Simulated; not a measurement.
# BeH₃− (singlet): wB97M-V, B2PLYP, RKS PBE0, RPA-PBE over a scan of the scale of all distances, 6-31++G**

Aim: run BeH₃− (singlet) with these functionals over a scan of the scale of all distances, and hold them against the top wave-function level at the same points.

Computed with an electronic-structure code, Gaussian basis. Level: 6-31++G**, all electrons in the functionals, frozen cores in the correlation of double hybrids and RPA.

The runs, in order: wB97M-V, B2PLYP, RKS PBE0, RPA-PBE, at 0.867; 1.000; 1.108; 1.275; 1.515; 1.764; 2.017; 2.387 (not every functional at every point).

20 further runs of the same task are left out: 6 for a known fault of the program, 11 that didn't finish, 3 set aside as unsound or not needed.

## (1) What is computed

The geometry derives from a PBE0/def2-TZVPD stationary point (not a proven minimum). All distances are scaled together.

4 atoms, charge -1, spin multiplicity 1.

Atoms are counted from 1 here; the program's logs count them from 0.

Bond lengths: Be1–H2 1.425 Å, Be1–H3 1.425 Å, Be1–H4 1.425 Å. Angles: H2–Be1–H3 120.0°, H2–Be1–H4 120.0°, H3–Be1–H4 120.0°.

Coordinates:

```xyz
4
BeH3
Be    0.0000    0.0000    0.0000
H     1.4254    0.0143    0.0000
H    -0.7251    1.2273   -0.0032
H    -0.7003   -1.2416    0.0032
```

No dispersion term is added; wB97M-V holds VV10 nonlocal correlation.

The geometry shown and the zero of energy belong to the point 1.000. The yardstick, FCI, and other wave-function levels (R restricted, U unrestricted, valence and pair active spaces) come from earlier runs.

## (2) wB97M-V, 0.867

Contents of in.yaml:

```yaml
crystal:
  periodic: [false, false, false]
  atoms:
    - {symbol: Be, position_ang: [0.000000, 0.000000, 0.000000]}
    - {symbol: H, position_ang: [1.235833, 0.012393, 0.000000]}
    - {symbol: H, position_ang: [-0.628649, 1.064062, -0.002774]}
    - {symbol: H, position_ang: [-0.607184, -1.076455, 0.002774]}
basis:
  gaussian: {orbitals: "6-31++G**"}
total_charge: -1
hamiltonian: {xc: {name: wB97M-V}}
output: {forces: true, orbitals: {seedname: orbitals}}
```

Run with:

```console
$ dft run in.yaml --threads 1 --pin off --events-out ev --progress --plain --max-ram 2393MiB
```

Standard output (excerpt; [...] marks lines left out):

```text
Functional definition: wB97M-V
  name "wB97M-V"
  cite "Mardirossian & Head-Gordon, J. Chem. Phys. 144, 214110 (2016) doi:10.1063/1.4952647"
  cite "Becke, J. Chem. Phys. 107, 8554 (1997) doi:10.1063/1.475007"
  cite "Vydrov & Van Voorhis, J. Chem. Phys. 133, 244103 (2010) doi:10.1063/1.3521275"
  # Of w^i u^j: cxij and so on, Table III.
[...]
  gx(w, u) = 1 - cx + cx01*u + cx10*w
  gss(w, u) = css00 + css04*u^4 + css10*w + css20*w^2 + css43*w^4*u^3
  gos(w, u) = cos00 + cos10*w + (cos20 + cos21*u)*w^2 + (cos60 + cos61*u)*w^6
[...]
      + integral(e_c_pw_mod_opposite_spin*gos(b97_w_opposite, b97_u_opposite)) + vv10(b, c)
329 factors; integrals over basis functions are off by at most 1.2e-3 eV
113 factors; integrals over basis functions are off by at most 3.3e-5 eV
[...]
mean field -448.30855872 eV, -16.4750356584 hartree, gradient 2.1e-5 eV, S^2 0.000000; 0 other end points of the search recorded, 0 dependent functions left out
[...]
reference -448.30861545 eV, -16.4750377433 hartree; 4, 4 occupied and 33, 33 virtual orbitals, 329 factors
Total energy: -448.30861545 eV, -16.4750377433 hartree
Atom 0 at     0.000000     0.000000     0.000000 Å, force    -0.000112    -0.000001    -0.000000 eV/Å
Atom 1 at     1.235833     0.012393     0.000000 Å, force     2.964773     0.029731     0.000000 eV/Å
Atom 2 at    -0.628649     1.064062    -0.002774 Å, force    -1.508077     2.552628    -0.006655 eV/Å
Atom 3 at    -0.607184    -1.076455     0.002774 Å, force    -1.456584    -2.582357     0.006655 eV/Å
Dipole moment:     0.000002     0.000000    -0.000000 e Å
```

Wall time 2.1 s (1 thread of Arm Neoverse V1, shared host).

## (3) wB97M-V, 1.000

Contents of in.yaml:

```yaml
crystal:
  periodic: [false, false, false]
  atoms:
    - {symbol: Be, position_ang: [0.000000, 0.000000, 0.000000]}
    - {symbol: H, position_ang: [1.425412, 0.014294, 0.000000]}
    - {symbol: H, position_ang: [-0.725085, 1.227292, -0.003200]}
    - {symbol: H, position_ang: [-0.700327, -1.241586, 0.003200]}
basis:
  gaussian: {orbitals: "6-31++G**"}
total_charge: -1
hamiltonian: {xc: {name: wB97M-V}}
output: {forces: true, orbitals: {seedname: orbitals}}
```

Launched as before.

Standard output (excerpt; [...] marks lines left out):

```text
Functional definition: wB97M-V
  name "wB97M-V"
  cite "Mardirossian & Head-Gordon, J. Chem. Phys. 144, 214110 (2016) doi:10.1063/1.4952647"
  cite "Becke, J. Chem. Phys. 107, 8554 (1997) doi:10.1063/1.475007"
  cite "Vydrov & Van Voorhis, J. Chem. Phys. 133, 244103 (2010) doi:10.1063/1.3521275"
  # Of w^i u^j: cxij and so on, Table III.
[...]
  gx(w, u) = 1 - cx + cx01*u + cx10*w
[...]
Total energy: -449.05104249 eV, -16.5023214337 hartree
Atom 0 at     0.000000     0.000000     0.000000 Å, force     0.000023     0.000000    -0.000000 eV/Å
Atom 1 at     1.425412     0.014294     0.000000 Å, force     0.005188     0.000052    -0.000000 eV/Å
Atom 2 at    -0.725085     1.227292    -0.003200 Å, force    -0.002651     0.004489    -0.000012 eV/Å
Atom 3 at    -0.700327    -1.241586     0.003200 Å, force    -0.002561    -0.004541     0.000012 eV/Å
Dipole moment:     0.000003     0.000000     0.000000 e Å
```

Run time: 2 s. Hardware: 1 thread of Arm Neoverse V1, shared host.

## (4) wB97M-V, 1.108

Contents of in.yaml:

```yaml
crystal:
  periodic: [false, false, false]
  atoms:
    - {symbol: Be, position_ang: [0.000000, 0.000000, 0.000000]}
    - {symbol: H, position_ang: [1.579357, 0.015838, 0.000000]}
    - {symbol: H, position_ang: [-0.803395, 1.359840, -0.003546]}
    - {symbol: H, position_ang: [-0.775962, -1.375678, 0.003546]}
basis:
  gaussian: {orbitals: "6-31++G**"}
total_charge: -1
hamiltonian: {xc: {name: wB97M-V}}
output: {orbitals: {seedname: orbitals}}
```

Launched as before.

Standard output:

```text
Functional definition: wB97M-V
  name "wB97M-V"
  cite "Mardirossian & Head-Gordon, J. Chem. Phys. 144, 214110 (2016) doi:10.1063/1.4952647"
  cite "Becke, J. Chem. Phys. 107, 8554 (1997) doi:10.1063/1.475007"
  cite "Vydrov & Van Voorhis, J. Chem. Phys. 133, 244103 (2010) doi:10.1063/1.3521275"
  # Of w^i u^j: cxij and so on, Table III.
  parameter omega = 0.3/bohr
  parameter cx = 0.15
  parameter cx01 = 1.007
  parameter cx10 = 0.259
  parameter css00 = 0.443
  parameter css04 = -1.437
  parameter css10 = -4.535
  parameter css20 = -3.390
  parameter css43 = 4.278
  parameter cos00 = 1.000
  parameter cos10 = 1.358
  parameter cos20 = 2.924
  parameter cos21 = -8.812
  parameter cos60 = -1.390
  parameter cos61 = 9.142
  parameter b = 6.0
  parameter c = 0.01
  gx(w, u) = 1 - cx + cx01*u + cx10*w
  gss(w, u) = css00 + css04*u^4 + css10*w + css20*w^2 + css43*w^4*u^3
  gos(w, u) = cos00 + cos10*w + (cos20 + cos21*u)*w^2 + (cos60 + cos61*u)*w^6
  exchange = spin_sum(e_x_unif_sr(omega)*gx(b97_w, b97_u_x)) + cx*exact_x_sr(omega) + exact_x_lr(omega)
  correlation = spin_sum(e_c_pw_mod_same_spin*gss(b97_w, b97_u_same))
      + integral(e_c_pw_mod_opposite_spin*gos(b97_w_opposite, b97_u_opposite)) + vv10(b, c)
354 factors; their error is unknown
113 factors; integrals over basis functions are off by at most 3.2e-5 eV
mean field evaluation 1: about -448.2959 eV, gradient 8.5e0 eV
mean field evaluation 2: about -448.7296 eV, gradient 2.1e0 eV
mean field evaluation 4: about -448.7676 eV, gradient 6.2e-2 eV
mean field evaluation 8: about -448.7435 eV, gradient 4.4e-3 eV
mean field -448.74353430 eV, -16.4910207161 hartree, gradient 5.8e-5 eV, S^2 0.000000; 0 other end points of the search recorded, 0 dependent functions left out
reference -448.74357852 eV, -16.4910223414 hartree; 4, 4 occupied and 33, 33 virtual orbitals, 354 factors
Total energy: -448.74357852 eV, -16.4910223414 hartree
```

It took 1.6 s on 1 thread of Arm Neoverse V1, shared host.

From 1.000: +29.7 kJ/mol.

## (5) wB97M-V, 1.275

Contents of in.yaml:

```yaml
crystal:
  periodic: [false, false, false]
  atoms:
    - {symbol: Be, position_ang: [0.000000, 0.000000, 0.000000]}
    - {symbol: H, position_ang: [1.817401, 0.018225, 0.000000]}
    - {symbol: H, position_ang: [-0.924484, 1.564797, -0.004080]}
    - {symbol: H, position_ang: [-0.892917, -1.583023, 0.004080]}
basis:
  gaussian: {orbitals: "6-31++G**"}
total_charge: -1
hamiltonian: {xc: {name: wB97M-V}}
output: {forces: true, orbitals: {seedname: orbitals}}
```

The command is unchanged.

Standard output:

```text
Functional definition: wB97M-V
  name "wB97M-V"
  cite "Mardirossian & Head-Gordon, J. Chem. Phys. 144, 214110 (2016) doi:10.1063/1.4952647"
  cite "Becke, J. Chem. Phys. 107, 8554 (1997) doi:10.1063/1.475007"
  cite "Vydrov & Van Voorhis, J. Chem. Phys. 133, 244103 (2010) doi:10.1063/1.3521275"
  # Of w^i u^j: cxij and so on, Table III.
  parameter omega = 0.3/bohr
  parameter cx = 0.15
  parameter cx01 = 1.007
  parameter cx10 = 0.259
  parameter css00 = 0.443
  parameter css04 = -1.437
  parameter css10 = -4.535
  parameter css20 = -3.390
  parameter css43 = 4.278
  parameter cos00 = 1.000
  parameter cos10 = 1.358
  parameter cos20 = 2.924
  parameter cos21 = -8.812
  parameter cos60 = -1.390
  parameter cos61 = 9.142
  parameter b = 6.0
  parameter c = 0.01
  gx(w, u) = 1 - cx + cx01*u + cx10*w
  gss(w, u) = css00 + css04*u^4 + css10*w + css20*w^2 + css43*w^4*u^3
  gos(w, u) = cos00 + cos10*w + (cos20 + cos21*u)*w^2 + (cos60 + cos61*u)*w^6
  exchange = spin_sum(e_x_unif_sr(omega)*gx(b97_w, b97_u_x)) + cx*exact_x_sr(omega) + exact_x_lr(omega)
  correlation = spin_sum(e_c_pw_mod_same_spin*gss(b97_w, b97_u_same))
      + integral(e_c_pw_mod_opposite_spin*gos(b97_w_opposite, b97_u_opposite)) + vv10(b, c)
329 factors; integrals over basis functions are off by at most 1.5e-3 eV
113 factors; integrals over basis functions are off by at most 3.6e-5 eV
mean field evaluation 1: about -446.8578 eV, gradient 9.3e0 eV
mean field evaluation 2: about -447.4614 eV, gradient 2.5e0 eV
mean field evaluation 4: about -447.5243 eV, gradient 6.9e-2 eV
mean field evaluation 8: about -447.5234 eV, gradient 2.6e-3 eV
mean field -447.52344071 eV, -16.4461831038 hartree, gradient 4.0e-5 eV, S^2 0.000000; 0 other end points of the search recorded, 0 dependent functions left out
the calculation of the forces begins
reference -447.52348702 eV, -16.4461848057 hartree; 4, 4 occupied and 33, 33 virtual orbitals, 329 factors
Total energy: -447.52348702 eV, -16.4461848057 hartree
Atom 0 at     0.000000     0.000000     0.000000 Å, force    -0.000010    -0.000000    -0.000000 eV/Å
Atom 1 at     1.817401     0.018225     0.000000 Å, force    -2.053110    -0.020589    -0.000000 eV/Å
Atom 2 at    -0.924484     1.564797    -0.004080 Å, force     1.044391    -1.767768     0.004609 eV/Å
Atom 3 at    -0.892917    -1.583023     0.004080 Å, force     1.008729     1.788357    -0.004609 eV/Å
Dipole moment:     0.000006     0.000000     0.000000 e Å
```

Wall time 1.9 s (1 thread of Arm Neoverse V1, shared host).

From 1.000: +147.4 kJ/mol.

## (6) wB97M-V, 1.515

Contents of in.yaml:

```yaml
crystal:
  periodic: [false, false, false]
  atoms:
    - {symbol: Be, position_ang: [0.000000, 0.000000, 0.000000]}
    - {symbol: H, position_ang: [2.159500, 0.021656, 0.000000]}
    - {symbol: H, position_ang: [-1.098504, 1.859348, -0.004848]}
    - {symbol: H, position_ang: [-1.060996, -1.881003, 0.004848]}
basis:
  gaussian: {orbitals: "6-31++G**"}
total_charge: -1
hamiltonian: {xc: {name: wB97M-V}}
output: {forces: true, orbitals: {seedname: orbitals}}
```

Launched as before.

Standard output:

```text
Functional definition: wB97M-V
  name "wB97M-V"
  cite "Mardirossian & Head-Gordon, J. Chem. Phys. 144, 214110 (2016) doi:10.1063/1.4952647"
  cite "Becke, J. Chem. Phys. 107, 8554 (1997) doi:10.1063/1.475007"
  cite "Vydrov & Van Voorhis, J. Chem. Phys. 133, 244103 (2010) doi:10.1063/1.3521275"
  # Of w^i u^j: cxij and so on, Table III.
  parameter omega = 0.3/bohr
  parameter cx = 0.15
  parameter cx01 = 1.007
  parameter cx10 = 0.259
  parameter css00 = 0.443
  parameter css04 = -1.437
  parameter css10 = -4.535
  parameter css20 = -3.390
  parameter css43 = 4.278
  parameter cos00 = 1.000
  parameter cos10 = 1.358
  parameter cos20 = 2.924
  parameter cos21 = -8.812
  parameter cos60 = -1.390
  parameter cos61 = 9.142
  parameter b = 6.0
  parameter c = 0.01
  gx(w, u) = 1 - cx + cx01*u + cx10*w
  gss(w, u) = css00 + css04*u^4 + css10*w + css20*w^2 + css43*w^4*u^3
  gos(w, u) = cos00 + cos10*w + (cos20 + cos21*u)*w^2 + (cos60 + cos61*u)*w^6
  exchange = spin_sum(e_x_unif_sr(omega)*gx(b97_w, b97_u_x)) + cx*exact_x_sr(omega) + exact_x_lr(omega)
  correlation = spin_sum(e_c_pw_mod_same_spin*gss(b97_w, b97_u_same))
      + integral(e_c_pw_mod_opposite_spin*gos(b97_w_opposite, b97_u_opposite)) + vv10(b, c)
323 factors; integrals over basis functions are off by at most 1.6e-3 eV
113 factors; integrals over basis functions are off by at most 6.0e-5 eV
mean field evaluation 1: about -444.3673 eV, gradient 9.9e0 eV
mean field evaluation 2: about -445.1553 eV, gradient 3.0e0 eV
mean field evaluation 4: about -445.2614 eV, gradient 1.1e-1 eV
mean field evaluation 8: about -445.2590 eV, gradient 3.8e-3 eV
mean field -445.25904639 eV, -16.3629681474 hartree, gradient 5.6e-5 eV, S^2 0.000000; 0 other end points of the search recorded, 0 dependent functions left out
the calculation of the forces begins
reference -445.25909705 eV, -16.3629700092 hartree; 4, 4 occupied and 33, 33 virtual orbitals, 323 factors
Total energy: -445.25909705 eV, -16.3629700092 hartree
Atom 0 at     0.000000     0.000000     0.000000 Å, force    -0.000016    -0.000000     0.000000 eV/Å
Atom 1 at     2.159500     0.021656     0.000000 Å, force    -2.231985    -0.022382    -0.000000 eV/Å
Atom 2 at    -1.098504     1.859348    -0.004848 Å, force     1.135384    -1.921766     0.005011 eV/Å
Atom 3 at    -1.060996    -1.881003     0.004848 Å, force     1.096617     1.944148    -0.005011 eV/Å
Dipole moment:     0.000009     0.000000     0.000000 e Å
```

Run time: 1.7 s. Hardware: 1 thread of Arm Neoverse V1, shared host.

From 1.000: +365.9 kJ/mol.

## (7) wB97M-V, 1.764

Contents of in.yaml:

```yaml
crystal:
  periodic: [false, false, false]
  atoms:
    - {symbol: Be, position_ang: [0.000000, 0.000000, 0.000000]}
    - {symbol: H, position_ang: [2.514427, 0.025215, 0.000000]}
    - {symbol: H, position_ang: [-1.279051, 2.164943, -0.005645]}
    - {symbol: H, position_ang: [-1.235377, -2.190158, 0.005645]}
basis:
  gaussian: {orbitals: "6-31++G**"}
total_charge: -1
magnetization: {spin_polarized: true, initial_magnetization: 0}
hamiltonian: {xc: {name: wB97M-V}}
output: {forces: true, orbitals: {seedname: orbitals}}
```

The command is unchanged.

Standard output:

```text
Functional definition: wB97M-V
  name "wB97M-V"
  cite "Mardirossian & Head-Gordon, J. Chem. Phys. 144, 214110 (2016) doi:10.1063/1.4952647"
  cite "Becke, J. Chem. Phys. 107, 8554 (1997) doi:10.1063/1.475007"
  cite "Vydrov & Van Voorhis, J. Chem. Phys. 133, 244103 (2010) doi:10.1063/1.3521275"
  # Of w^i u^j: cxij and so on, Table III.
  parameter omega = 0.3/bohr
  parameter cx = 0.15
  parameter cx01 = 1.007
  parameter cx10 = 0.259
  parameter css00 = 0.443
  parameter css04 = -1.437
  parameter css10 = -4.535
  parameter css20 = -3.390
  parameter css43 = 4.278
  parameter cos00 = 1.000
  parameter cos10 = 1.358
  parameter cos20 = 2.924
  parameter cos21 = -8.812
  parameter cos60 = -1.390
  parameter cos61 = 9.142
  parameter b = 6.0
  parameter c = 0.01
  gx(w, u) = 1 - cx + cx01*u + cx10*w
  gss(w, u) = css00 + css04*u^4 + css10*w + css20*w^2 + css43*w^4*u^3
  gos(w, u) = cos00 + cos10*w + (cos20 + cos21*u)*w^2 + (cos60 + cos61*u)*w^6
  exchange = spin_sum(e_x_unif_sr(omega)*gx(b97_w, b97_u_x)) + cx*exact_x_sr(omega) + exact_x_lr(omega)
  correlation = spin_sum(e_c_pw_mod_same_spin*gss(b97_w, b97_u_same))
      + integral(e_c_pw_mod_opposite_spin*gos(b97_w_opposite, b97_u_opposite)) + vv10(b, c)
323 factors; integrals over basis functions are off by at most 5.7e-4 eV
113 factors; integrals over basis functions are off by at most 8.0e-5 eV
mean field evaluation 1: about -441.9801 eV, gradient 7.1e0 eV
mean field evaluation 2: about -442.8605 eV, gradient 2.7e0 eV
mean field evaluation 4: about -443.0172 eV, gradient 1.2e-1 eV
mean field evaluation 8: about -443.0174 eV, gradient 3.9e-3 eV
mean field evaluation 16: about -442.9896 eV, gradient 4.2e-1 eV
mean field -443.01744043 eV, -16.2805906477 hartree, gradient 2.6e-5 eV, S^2 0.000000; 2 other end points of the search recorded, 0 dependent functions left out
the calculation of the forces begins
reference -443.01749276 eV, -16.2805925707 hartree; 4, 4 occupied and 33, 33 virtual orbitals, 323 factors
Total energy: -443.01749276 eV, -16.2805925707 hartree
Atom 0 at     0.000000     0.000000     0.000000 Å, force    -0.000007    -0.000000     0.000000 eV/Å
Atom 1 at     2.514427     0.025215     0.000000 Å, force    -1.940060    -0.019455     0.000000 eV/Å
Atom 2 at    -1.279051     2.164943    -0.005645 Å, force     0.986882    -1.670415     0.004356 eV/Å
Atom 3 at    -1.235377    -2.190158     0.005645 Å, force     0.953184     1.689870    -0.004356 eV/Å
Dipole moment:     0.000008     0.000000    -0.000000 e Å
```

Run time: 3.6 s. Hardware: 1 thread of Arm Neoverse V1, shared host.

From the report: ⟨S²⟩ of the determinant 0.000 (pure singlet: 0.00).

From 1.000: +582.1 kJ/mol.

## (8) wB97M-V, 2.017

Contents of in.yaml:

```yaml
crystal:
  periodic: [false, false, false]
  atoms:
    - {symbol: Be, position_ang: [0.000000, 0.000000, 0.000000]}
    - {symbol: H, position_ang: [2.875057, 0.028831, 0.000000]}
    - {symbol: H, position_ang: [-1.462497, 2.475448, -0.006454]}
    - {symbol: H, position_ang: [-1.412560, -2.504280, 0.006454]}
basis:
  gaussian: {orbitals: "6-31++G**"}
total_charge: -1
magnetization: {spin_polarized: true, initial_magnetization: 0}
hamiltonian: {xc: {name: wB97M-V}}
output: {forces: true, orbitals: {seedname: orbitals}}
```

Launched as before.

Standard output:

```text
Functional definition: wB97M-V
  name "wB97M-V"
  cite "Mardirossian & Head-Gordon, J. Chem. Phys. 144, 214110 (2016) doi:10.1063/1.4952647"
  cite "Becke, J. Chem. Phys. 107, 8554 (1997) doi:10.1063/1.475007"
  cite "Vydrov & Van Voorhis, J. Chem. Phys. 133, 244103 (2010) doi:10.1063/1.3521275"
  # Of w^i u^j: cxij and so on, Table III.
  parameter omega = 0.3/bohr
  parameter cx = 0.15
  parameter cx01 = 1.007
  parameter cx10 = 0.259
  parameter css00 = 0.443
  parameter css04 = -1.437
  parameter css10 = -4.535
  parameter css20 = -3.390
  parameter css43 = 4.278
  parameter cos00 = 1.000
  parameter cos10 = 1.358
  parameter cos20 = 2.924
  parameter cos21 = -8.812
  parameter cos60 = -1.390
  parameter cos61 = 9.142
  parameter b = 6.0
  parameter c = 0.01
  gx(w, u) = 1 - cx + cx01*u + cx10*w
  gss(w, u) = css00 + css04*u^4 + css10*w + css20*w^2 + css43*w^4*u^3
  gos(w, u) = cos00 + cos10*w + (cos20 + cos21*u)*w^2 + (cos60 + cos61*u)*w^6
  exchange = spin_sum(e_x_unif_sr(omega)*gx(b97_w, b97_u_x)) + cx*exact_x_sr(omega) + exact_x_lr(omega)
  correlation = spin_sum(e_c_pw_mod_same_spin*gss(b97_w, b97_u_same))
      + integral(e_c_pw_mod_opposite_spin*gos(b97_w_opposite, b97_u_opposite)) + vv10(b, c)
323 factors; integrals over basis functions are off by at most 7.4e-4 eV
113 factors; integrals over basis functions are off by at most 8.7e-5 eV
mean field evaluation 1: about -440.0523 eV, gradient 7.1e0 eV
mean field evaluation 2: about -440.9298 eV, gradient 3.2e0 eV
mean field evaluation 4: about -441.1339 eV, gradient 1.5e-1 eV
mean field evaluation 8: about -441.1361 eV, gradient 4.3e-3 eV
mean field evaluation 16: about -441.1960 eV, gradient 5.2e-1 eV
mean field evaluation 32: about -441.3097 eV, gradient 1.8e-3 eV
mean field evaluation 64: about -440.0880 eV, gradient 4.9e0 eV
mean field -441.30966800 eV, -16.2178311687 hartree, gradient 8.8e-6 eV, S^2 0.691870; 7 other end points of the search recorded, 0 dependent functions left out
the calculation of the forces begins
reference -441.30972605 eV, -16.2178333019 hartree; 4, 4 occupied and 33, 33 virtual orbitals, 323 factors
WARN: the results are in doubt because the forces break the atoms' symmetry
Total energy: -441.30972605 eV, -16.2178333019 hartree
Atom 0 at     0.000000     0.000000     0.000000 Å, force     0.128719    -0.217727     0.000568 eV/Å
Atom 1 at     2.875057     0.028831     0.000000 Å, force    -1.092264     0.011698    -0.000059 eV/Å
Atom 2 at    -1.462497     2.475448    -0.006454 Å, force     0.446781    -0.756238     0.001972 eV/Å
Atom 3 at    -1.412560    -2.504280     0.006454 Å, force     0.516764     0.962267    -0.002481 eV/Å
Dipole moment:    -0.257444     0.435410    -0.001135 e Å
In doubt: the forces break the atoms' symmetry
```

Run time: 12 s. Hardware: 1 thread of Arm Neoverse V1, shared host.

From the report: ⟨S²⟩ of the determinant 0.692 (pure singlet: 0.00). The determinant is far from a pure spin state, so its energy mixes those of several spin states (harmless only where they are near-degenerate, as at dissociation). The program marks this result as in doubt; its last lines say why.

From 1.000: +746.9 kJ/mol.

(Part 1 of 3 ends here.)
